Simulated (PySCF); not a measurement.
Working out the ionisation energy of C

C [He] 2s2 2p2 (3P) → C⁺ [He] 2s2 2p1 (2P). Computed with PySCF 2.14 in aug-cc-pwCVTZ, with no relativity, point nucleus. Frozen: 1s2. Energies in hartree (1 hartree = 27.21139 eV):

| part | C (lower) | C⁺ (upper) |
| --- | --- | --- |
| UHF | -37.691872 | -37.295126 |
| CCSD correlation | -0.089466 | -0.076246 |
| (T) | -0.002270 | -0.001212 |

What does Hartree-Fock give?

(-37.295126) − (-37.691872) = 0.396746 hartree = 10.796 eV.

What do CCSD and CCSD(T) give?

The CCSD correlation energies differ by 0.013220 hartree = 0.360 eV and the triples by 0.001058 hartree = 0.029 eV, so CCSD gives 11.156 eV and CCSD(T) 11.185 eV.

Measured between the centres of the two terms (NIST): 11.262 eV, so CCSD(T) (valence) is off by -0.077 eV.

What remains against the reference includes basis incompleteness, the frozen core and higher excitations.
